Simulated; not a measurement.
# BNH₃ (doublet): one geometry, many settings at distance B1–N2 = 1.253 Å

What do other methods and options give for BNH₃ (doublet) at this geometry, and how long do they take?

The runs use an electronic-structure code, Gaussian basis; the settings change from run to run.

23 further runs of the same task are left out: 2 for a mislabelled method, 11 that didn't finish, 10 set aside as unsound or not needed.

## Step 1: What is computed

The geometry derives from a PBE0/def2-TZVP stationary point (not a proven minimum). One bond is set to the value named and the two fragments are kept rigid.

5 atoms, charge 0, spin multiplicity 2.

Atoms are counted from 1 here; the program's logs count them from 0.

Bond lengths: B1–N2 1.253 Å, B1–H3 1.195 Å, N2–H4 1.011 Å, N2–H5 1.007 Å. Angles: N2–B1–H3 125.1°, B1–N2–H4 123.7°, B1–N2–H5 123.2°, H4–N2–H5 113.1°.

## Step 2: HF/def2-SVP

File in.yaml:

```yaml
crystal:
  periodic: [false, false, false]
  atoms:
    - {symbol: B, position_ang: [0.000000, -0.167255, 0.718068]}
    - {symbol: N, position_ang: [0.000000, 0.058167, -0.514488]}
    - {symbol: H, position_ang: [0.000000, 0.670367, 1.570787]}
    - {symbol: H, position_ang: [0.000000, 0.986486, -0.914700]}
    - {symbol: H, position_ang: [0.000000, -0.671223, -1.208446]}
basis:
  gaussian: {orbitals: def2-SVP}
magnetization: {spin_polarized: false, initial_magnetization: 1}
hamiltonian: {xc: hf}
output: {forces: true, orbitals: {seedname: orbitals}}
```

Started as:

```
$ dft run in.yaml --threads 1 --pin off --events-out ev --progress --plain --max-ram 2393MiB
```

Log:

```text
Functional definition: HF
  name "HF"
  cite "Fock, Z. Phys. 61, 126 (1930) doi:10.1007/BF01340294"
  parent pbe
  exchange = exact_x
  correlation = 0
441 factors; integrals over basis functions are off by at most 1.6e-3 eV
mean field evaluation 1: about -2195.9209 eV, gradient 2.7e1 eV
mean field evaluation 2: about -2195.9215 eV, gradient 2.7e1 eV
mean field evaluation 4: about -2197.9616 eV, gradient 2.4e0 eV
mean field evaluation 8: about -2197.9911 eV, gradient 1.3e-4 eV
mean field -2197.99114810 eV, -80.7746848407 hartree, gradient 1.5e-5 eV, S^2 0.750000; 0 other end points of the search recorded, 0 dependent functions left out
the calculation of the forces begins
reference -2197.99114810 eV, -80.7746848407 hartree; 8, 7 occupied and 35, 36 virtual orbitals, 441 factors
Total energy: -2197.99114810 eV, -80.7746848407 hartree
Atom 0 at     0.000000    -0.167255     0.718068 Å, force     0.000000    -1.531816     8.382578 eV/Å
Atom 1 at     0.000000     0.058167    -0.514488 Å, force    -0.000000     1.533529    -8.705682 eV/Å
Atom 2 at     0.000000     0.670367     1.570787 Å, force     0.000000     0.074061     0.168128 eV/Å
Atom 3 at     0.000000     0.986486    -0.914700 Å, force     0.000000    -0.378937     0.064782 eV/Å
Atom 4 at     0.000000    -0.671223    -1.208446 Å, force    -0.000000     0.303162     0.090194 eV/Å
Dipole moment:     0.000000     0.162477    -0.527381 e Å
```

Run time: 0.36 s. Hardware: 1 thread of Intel Xeon Platinum 8259CL at 2.50GHz, shared host.

## Step 3: CCSD on ROHF/cc-pVDZ

Edit in.yaml of step 2 so:

```diff
@@ -9,5 +9,4 @@
 basis:
-  gaussian: {orbitals: def2-SVP}
+  gaussian: {orbitals: cc-pVDZ, fitting: {mean_field: def2-universal-jkfit}}
 magnetization: {spin_polarized: false, initial_magnetization: 1}
-hamiltonian: {xc: hf}
-output: {forces: true, orbitals: {seedname: orbitals}}
+correlation: {method: ccsd, electrons: outside_noble_gas}
```

Same command.

Log (excerpt; [...] marks lines left out):

```text
Functional definition: HF
  name "HF"
  cite "Fock, Z. Phys. 61, 126 (1930) doi:10.1007/BF01340294"
  parent pbe
[...]
206 factors; integrals over basis functions are off by at most 2.6e-1 eV
[...]
mean field -2199.78797819 eV, -80.8407171285 hartree, gradient 2.4e-6 eV, S^2 0.750000; 0 other end points of the search recorded, 0 dependent functions left out
[...]
2 core orbitals not correlated: weight in the atoms' cores, before any rotation towards them, 1.000 or more for the frozen orbitals, at most 0.000 for the correlated occupied ones
reference -2199.78797819 eV, -80.8407171285 hartree; 6, 5 occupied and 35, 36 virtual orbitals, 206 factors
second order -6.45400445 eV of doubles, -0.02332120 eV of singles
cycle   1  -6.89976683 eV  change   -4.2e-1 eV  update   5.7e-2
[...]
cycle  10  -7.13219544 eV  change   -4.9e-6 eV  update   5.8e-6
Total energy: -2206.92017363 eV, -81.1028204766 hartree
```

Wall time 0.69 s (1 thread of Intel Xeon Platinum 8259CL at 2.50GHz, shared host).

From the report: correlation -7.1322 eV; T1 0.016; largest double amplitude 0.05.

## Step 4: MRCISD+Q(relaxed)(5,5)/6-31G

Edit in.yaml of step 3 so:

```diff
@@ -9,4 +9,4 @@
 basis:
-  gaussian: {orbitals: cc-pVDZ, fitting: {mean_field: def2-universal-jkfit}}
+  gaussian: {orbitals: 6-31G}
 magnetization: {spin_polarized: false, initial_magnetization: 1}
-correlation: {method: ccsd, electrons: outside_noble_gas}
+correlation: {method: fic_mrcisd_q_relaxed, electrons: outside_noble_gas, active_space: {window: {electrons: 5, orbitals: 5}}}
```

Launched as before.

Log (excerpt; [...] marks lines left out):

```text
Functional definition: HF
  name "HF"
  cite "Fock, Z. Phys. 61, 126 (1930) doi:10.1007/BF01340294"
  parent pbe
[...]
354 factors; integrals over basis functions are off by at most 2.6e-4 eV
[...]
mean field -2198.71407208 eV, -80.8012518070 hartree, gradient 1.3e-6 eV, S^2 0.750000; 0 other end points of the search recorded, 0 dependent functions left out
reference -2198.71407208 eV, -80.8012518070 hartree; 8, 7 occupied and 16, 17 virtual orbitals, 354 factors
state -2199.84527624 eV, -80.8428227932 hartree
contracted CI cycle   1: correlation 0.00000000 eV, 0.0000000000 hartree, residual 1.56e1 eV
contracted CI cycle   2: correlation -3.14860675 eV, -0.1157091640 hartree, residual 3.23e0 eV
contracted CI cycle   3: correlation -3.29785102 eV, -0.1211937898 hartree, residual 1.25e0 eV
contracted CI cycle   4: correlation -3.32103444 eV, -0.1220457645 hartree, residual 4.86e-1 eV
[...]
contracted CI cycle   6: correlation -3.39984466 eV, -0.1249419867 hartree, residual 6.88e-2 eV
contracted CI cycle   7: correlation -3.39991602 eV, -0.1249446093 hartree, residual 2.86e-2 eV
contracted CI cycle   8: correlation -3.39992999 eV, -0.1249451226 hartree, residual 1.04e-2 eV
contracted CI cycle   9: correlation -3.39993193 eV, -0.1249451938 hartree, residual 3.67e-3 eV
contracted CI cycle  10: correlation -3.39993216 eV, -0.1249452024 hartree, residual 1.42e-3 eV
state -2199.76715317 eV, -80.8399518231 hartree; corrected -2203.35730298 eV, -80.9718873952 hartree
state -2199.76715317 eV, -80.8399518231 hartree; corrected -2203.35730298 eV, -80.9718873952 hartree
the orbitals are reached from a further start. From the first start the search ends at -2199.84527548 eV, -80.8428227653 hartree
WARN: the results are in doubt because another end's mean lies 0.078 eV lower, and its corrected mean 0.007 eV higher
Total energy: -2203.35730298 eV, -80.9718873952 hartree
In doubt: another end's mean lies 0.078 eV lower, and its corrected mean 0.007 eV higher
```

Wall time 2.3 s (1 thread of Intel Xeon Platinum 8259CL at 2.50GHz, shared host).

From the report: 52 determinants; active occupations 1.99, 1.97, 1.00, 0.03, 0.01. Mind the lines of doubt at the end of the log.

## Step 5: HF/def2-mTZVP

Edit in.yaml of step 4 so:

```diff
@@ -9,4 +9,5 @@
 basis:
-  gaussian: {orbitals: 6-31G}
+  gaussian: {orbitals: def2-mTZVP}
 magnetization: {spin_polarized: false, initial_magnetization: 1}
-correlation: {method: fic_mrcisd_q_relaxed, electrons: outside_noble_gas, active_space: {window: {electrons: 5, orbitals: 5}}}
+hamiltonian: {xc: hf}
+output: {orbitals: {seedname: orbitals}}
```

Launched as before.

Log:

```text
Functional definition: HF
  name "HF"
  cite "Fock, Z. Phys. 61, 126 (1930) doi:10.1007/BF01340294"
  parent pbe
  exchange = exact_x
  correlation = 0
559 factors; their error is unknown
mean field evaluation 1: about -2197.6745 eV, gradient 3.2e1 eV
mean field evaluation 2: about -2199.6697 eV, gradient 1.6e1 eV
mean field evaluation 4: about -2200.2295 eV, gradient 5.2e-1 eV
mean field evaluation 8: about -2200.2555 eV, gradient 1.3e-1 eV
mean field -2200.25558913 eV, -80.8579015138 hartree, gradient 5.6e-5 eV, S^2 0.750000; 0 other end points of the search recorded, 0 dependent functions left out
reference -2200.25558913 eV, -80.8579015138 hartree; 8, 7 occupied and 39, 40 virtual orbitals, 559 factors
Total energy: -2200.25558913 eV, -80.8579015138 hartree
```

It took 0.21 s on 1 thread of Intel Xeon Platinum 8259CL at 2.50GHz, shared host.

## Step 6: CCSD/cc-pVDZ

Edit in.yaml of step 5 so:

```diff
@@ -9,5 +9,7 @@
 basis:
-  gaussian: {orbitals: def2-mTZVP}
-magnetization: {spin_polarized: false, initial_magnetization: 1}
-hamiltonian: {xc: hf}
-output: {orbitals: {seedname: orbitals}}
+  gaussian: {orbitals: cc-pVDZ}
+magnetization: {spin_polarized: true, initial_magnetization: 1}
+hamiltonian: {xc: {name: B3LYP}}
+correlation: {method: ccsd, electrons: all}
+scf: {lower_state_search: light}
+output: {forces: true}
```

Same command.

Log (excerpt; [...] marks lines left out):

```text
Functional definition: B3LYP
  name "B3LYP"
  cite "Stephens, Devlin, Chabalowski & Frisch, J. Phys. Chem. 98, 11623 (1994) doi:10.1021/j100096a001"
  cite "Becke, Phys. Rev. A 38, 3098 (1988) doi:10.1103/PhysRevA.38.3098"
  cite "Lee, Yang & Parr, Phys. Rev. B 37, 785 (1988) doi:10.1103/PhysRevB.37.785"
  cite "Vosko, Wilk & Nusair, Can. J. Phys. 58, 1200 (1980) doi:10.1139/p80-159"
[...]
396 factors; integrals over basis functions are off by at most 1.3e-3 eV
[...]
mean field -2213.74382849 eV, -81.3535851674 hartree, gradient 5.2e-6 eV, S^2 0.752109; 0 other end points of the search recorded, 0 dependent functions left out
reference -2199.57408723 eV, -80.8328567809 hartree; 8, 7 occupied and 35, 36 virtual orbitals, 396 factors
second order -6.79894860 eV of doubles, -0.19913974 eV of singles
cycle   1  -7.24567801 eV  change   -2.5e-1 eV  update   5.2e-2
[...]
cycle  10  -7.45136733 eV  change   -3.1e-6 eV  update   4.0e-6
[...]
Total energy: -2207.02545456 eV, -81.1066894794 hartree
Atom 0 at     0.000000    -0.167255     0.718068 Å, force     0.000000    -1.683461     8.402599 eV/Å
Atom 1 at     0.000000     0.058167    -0.514488 Å, force    -0.000000     1.325553    -8.004740 eV/Å
Atom 2 at     0.000000     0.670367     1.570787 Å, force     0.000000     0.202488     0.322616 eV/Å
Atom 3 at     0.000000     0.986486    -0.914700 Å, force    -0.000000     0.348482    -0.293835 eV/Å
Atom 4 at     0.000000    -0.671223    -1.208446 Å, force    -0.000000    -0.193061    -0.426641 eV/Å
Dipole moment:    -0.000000     0.167742    -0.553326 e Å
```

It took 4.6 s on 1 thread of Intel Xeon Platinum 8259CL at 2.50GHz, shared host.

From the report: ⟨S²⟩ of the determinant 0.752 (pure doublet: 0.75); correlation -7.4514 eV; T1 0.010; largest double amplitude 0.05. The orbitals are Kohn-Sham ones, so correlation energy and T1 don't compare with those on Hartree-Fock orbitals.

## Step 7: BCCD on UHF/cc-pVDZ

Edit in.yaml of step 6 so:

```diff
@@ -11,5 +11,2 @@
 magnetization: {spin_polarized: true, initial_magnetization: 1}
-hamiltonian: {xc: {name: B3LYP}}
-correlation: {method: ccsd, electrons: all}
-scf: {lower_state_search: light}
-output: {forces: true}
+correlation: {method: bccd, electrons: all, diis_vectors: 12}
```

The command is unchanged.

Log (excerpt; [...] marks lines left out):

```text
Functional definition: HF
  name "HF"
  cite "Fock, Z. Phys. 61, 126 (1930) doi:10.1007/BF01340294"
  parent pbe
[...]
396 factors; integrals over basis functions are off by at most 1.3e-3 eV
[...]
mean field -2199.82911204 eV, -80.8422287696 hartree, gradient 1.9e-6 eV, S^2 0.756309; 0 other end points of the search recorded, 0 dependent functions left out
reference -2199.82911204 eV, -80.8422287696 hartree; 8, 7 occupied and 35, 36 virtual orbitals, 396 factors
second order -6.57120287 eV of doubles, -0.00000000 eV of singles
cycle   1  -6.98981033 eV  change   -4.2e-1 eV  update   5.6e-2
[...]
cycle  10  -7.20092627 eV  change   -1.9e-6 eV  update   8.5e-6
Total energy: -2207.03003831 eV, -81.1068579291 hartree
```

It took 1.5 s on 1 thread of Intel Xeon Platinum 8259CL at 2.50GHz, shared host.

From the report: ⟨S²⟩ of the determinant 0.756 (pure doublet: 0.75); correlation -7.2009 eV; largest double amplitude 0.05.

## Step 8: BCCD on UHF/cc-pVDZ

Edit in.yaml of step 7 so:

```diff
@@ -11,2 +11,3 @@
 magnetization: {spin_polarized: true, initial_magnetization: 1}
-correlation: {method: bccd, electrons: all, diis_vectors: 12}
+correlation: {method: bccd, electrons: valence}
+output: {forces: true}
```

Launched as before.

Log (excerpt; [...] marks lines left out):

```text
Functional definition: HF
  name "HF"
  cite "Fock, Z. Phys. 61, 126 (1930) doi:10.1007/BF01340294"
  parent pbe
[...]
396 factors; integrals over basis functions are off by at most 1.3e-3 eV
[...]
mean field -2199.82911204 eV, -80.8422287696 hartree, gradient 1.9e-6 eV, S^2 0.756309; 0 other end points of the search recorded, 0 dependent functions left out
2 core orbitals not correlated: weight in the atoms' cores, before any rotation towards them, 1.000 or more for the frozen orbitals, at most 0.000 for the correlated occupied ones
reference -2199.82911204 eV, -80.8422287696 hartree; 6, 5 occupied and 35, 36 virtual orbitals, 396 factors
second order -6.44613888 eV of doubles, -0.00000000 eV of singles
cycle   1  -6.87313476 eV  change   -4.3e-1 eV  update   5.6e-2
[...]
cycle  12  -7.08470927 eV  change    1.5e-6 eV  update   1.2e-6
[...]
Total energy: -2206.91382131 eV, -81.1025870331 hartree
Atom 0 at     0.000000    -0.167255     0.718068 Å, force    -0.000000    -1.706003     8.456669 eV/Å
Atom 1 at     0.000000     0.058167    -0.514488 Å, force     0.000000     1.328278    -8.030588 eV/Å
Atom 2 at     0.000000     0.670367     1.570787 Å, force    -0.000000     0.213438     0.335797 eV/Å
Atom 3 at     0.000000     0.986486    -0.914700 Å, force     0.000000     0.383472    -0.310063 eV/Å
Atom 4 at     0.000000    -0.671223    -1.208446 Å, force    -0.000000    -0.219185    -0.451815 eV/Å
Dipole moment:     0.000000     0.167612    -0.553191 e Å
```

Wall time 3.6 s (1 thread of Intel Xeon Platinum 8259CL at 2.50GHz, shared host).

From the report: ⟨S²⟩ of the determinant 0.756 (pure doublet: 0.75); correlation -7.0847 eV; largest double amplitude 0.05.

## Step 9: HF/def2-mTZVP

Edit in.yaml of step 8 so:

```diff
@@ -9,5 +9,6 @@
 basis:
-  gaussian: {orbitals: cc-pVDZ}
-magnetization: {spin_polarized: true, initial_magnetization: 1}
-correlation: {method: bccd, electrons: valence}
-output: {forces: true}
+  gaussian: {orbitals: def2-mTZVP}
+magnetization: {spin_polarized: false, initial_magnetization: 1}
+hamiltonian: {xc: hf}
+scf: {lower_state_search: full}
+output: {orbitals: {seedname: orbitals}}
```

Launched as before.

Log:

```text
Functional definition: HF
  name "HF"
  cite "Fock, Z. Phys. 61, 126 (1930) doi:10.1007/BF01340294"
  parent pbe
  exchange = exact_x
  correlation = 0
559 factors; their error is unknown
mean field evaluation 1: about -2197.6745 eV, gradient 3.2e1 eV
mean field evaluation 2: about -2199.6697 eV, gradient 1.6e1 eV
mean field evaluation 4: about -2200.2295 eV, gradient 5.2e-1 eV
mean field evaluation 8: about -2200.2555 eV, gradient 1.3e-1 eV
mean field evaluation 16: about -2091.7583 eV, gradient 1.9e2 eV
mean field evaluation 32: about -2200.2556 eV, gradient 4.7e-5 eV
mean field evaluation 64: about -2200.2556 eV, gradient 7.0e-5 eV
mean field -2200.25558913 eV, -80.8579015138 hartree, gradient 5.6e-5 eV, S^2 0.750000; 6 other end points of the search recorded, 0 dependent functions left out
reference -2200.25558913 eV, -80.8579015138 hartree; 8, 7 occupied and 39, 40 virtual orbitals, 559 factors
Total energy: -2200.25558913 eV, -80.8579015138 hartree
```

Wall time 0.45 s (1 thread of Intel Xeon Platinum 8259CL at 2.50GHz, shared host).

## Step 10: CCSD(T)/def2-mTZVP

Edit in.yaml of step 9 so:

```diff
@@ -10,5 +10,5 @@
   gaussian: {orbitals: def2-mTZVP}
-magnetization: {spin_polarized: false, initial_magnetization: 1}
-hamiltonian: {xc: hf}
-scf: {lower_state_search: full}
-output: {orbitals: {seedname: orbitals}}
+magnetization: {spin_polarized: true, initial_magnetization: 1}
+hamiltonian: {xc: {name: PBE0}}
+correlation: {method: ccsd_t, electrons: all}
+scf: {lower_state_search: light}
```

The command is unchanged.

Log (excerpt; [...] marks lines left out):

```text
Functional definition: PBE0
  name "PBE0"
  cite "Adamo & Barone, J. Chem. Phys. 110, 6158 (1999) doi:10.1063/1.478522"
  cite "Perdew, Burke & Ernzerhof, Phys. Rev. Lett. 77, 3865 (1996) doi:10.1103/PhysRevLett.77.3865"
  parent pbe
[...]
439 factors; integrals over basis functions are off by at most 1.1e-3 eV
[...]
mean field -2211.36931605 eV, -81.2663234447 hartree, gradient 9.3e-6 eV, S^2 0.752852; 0 other end points of the search recorded, 0 dependent functions left out
reference -2200.06690935 eV, -80.8509676598 hartree; 8, 7 occupied and 39, 40 virtual orbitals, 439 factors
second order -7.49984149 eV of doubles, -0.18205215 eV of singles
cycle   1  -7.84019013 eV  change   -1.6e-1 eV  update   5.3e-2
[...]
cycle   9  -8.05910657 eV  change   -5.6e-6 eV  update   1.4e-5
perturbative correction -0.21998388 eV, -0.0080842585 hartree
Total energy: -2208.34599980 eV, -81.1552186221 hartree
```

Run time: 3.2 s. Hardware: 1 thread of Intel Xeon Platinum 8259CL at 2.50GHz, shared host.

From the report: ⟨S²⟩ of the determinant 0.753 (pure doublet: 0.75); correlation -8.2791 eV; T1 0.006; largest double amplitude 0.04. The orbitals are Kohn-Sham ones, so correlation energy and T1 don't compare with those on Hartree-Fock orbitals.

## Step 11: All runs side by side

Where basis and cores are those of an earlier UCCSDT(Q)/cc-pVDZ run (-2207.1252 eV), and the state is the same kind, the miss against it is given. † marks a result that the program doubts.

```
                                level         correlated  functions  energy (eV)  from UCCSDT(Q) (meV)    time
                          HF/def2-SVP                            43   -2197.9911                        0.36 s
                 CCSD on ROHF/cc-pVDZ  outside noble gas         43   -2206.9202                 205.0  0.69 s
       MRCISD+Q(relaxed)(5,5)/6-31G †  outside noble gas         24   -2203.3573                         2.3 s
                        HF/def2-mTZVP                            47   -2200.2556                        0.21 s
     CCSD/cc-pVDZ (on B3LYP orbitals)                all         43   -2207.0255                         4.6 s
                  BCCD on UHF/cc-pVDZ                all         43   -2207.0300                         1.5 s
                  BCCD on UHF/cc-pVDZ            valence         43   -2206.9138                 211.4   3.6 s
                        HF/def2-mTZVP                            47   -2200.2556                        0.45 s
CCSD(T)/def2-mTZVP (on PBE0 orbitals)                all         47   -2208.3460                         3.2 s
```

## Step 12: What came out

| quantity | value |
| --- | --- |
| runs | 9 |
| quickest | HF/def2-mTZVP, 0.21 s |
| slowest | CCSD/cc-pVDZ (on B3LYP orbitals), 4.6 s |

What this shows: Total energies in different bases, with other cores or another treatment of relativity can't be set against each other. CCSD/cc-pVDZ (on B3LYP orbitals) took 22 times as long as HF/def2-mTZVP; the jobs differ in more than the method. Among the correlated runs with a miss given, it spans +205 to +211 meV.
